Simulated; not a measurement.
InN:
```yaml
crystal:
  lattice:
    - [3.53691, 0.00000, 0.00000]
    - [-1.76845, 3.06305, 0.00000]
    - [0.00000, 0.00000, 5.71348]
  atoms:
    - { symbol: In, position: [0.66667, 0.33333, 0.00203] }
    - { symbol: In, position: [0.33333, 0.66667, 0.50203] }
    - { symbol: N, position: [0.66667, 0.33333, 0.62317] }
    - { symbol: N, position: [0.33333, 0.66667, 0.12317] }
```

Relaxed with PBEsol. Special points in fractions of this cell's reciprocal vectors: Γ (0.000, 0.000, 0.000); M (0.500, 0.000, 0.000); K (0.333, 0.333, 0.000); A (0.000, 0.000, 0.500); L (0.500, 0.000, 0.500); H (0.333, 0.333, 0.500).

List the band energies nearest the Fermi level at these points for the unnamed program at the PBEsol level (PAW).

In eV from the Fermi level; about four levels below and three above (degenerate sets whole), none deeper than 8.9 eV; points with the same levels are listed once.

```
k                    below                above
-  -----------------------  -------------------
Γ  -0.31 -0.04 -0.02 -0.02  2.70 6.79 9.00 9.00
M  -3.47 -2.38 -1.75 -0.91       3.77 4.36 5.16
K  -4.35 -2.42 -2.42 -2.18       4.79 5.70 5.70
A  -0.47 -0.47 -0.47 -0.47  2.29 2.29 6.95 6.95
L  -1.68 -1.68 -1.60 -1.60  3.32 3.32 6.48 6.48
H  -3.39 -3.39 -1.28 -1.28  5.13 5.13 6.01 6.01
```

Space group P6_3mc (wurtzite). Symmetry was held in the PBEsol relaxation. The measured gap is 0.77 eV (E0, Γ; static lattice; as given in arXiv:2302.06325), which this level misses. The Fermi level of a semimetal is unsure by some 0.05 eV on such meshes. Scalar-relativistic: spin–orbit coupling is off unless named, which matters more the heavier the elements.

Potentials: the later of the program's two PAW sets.
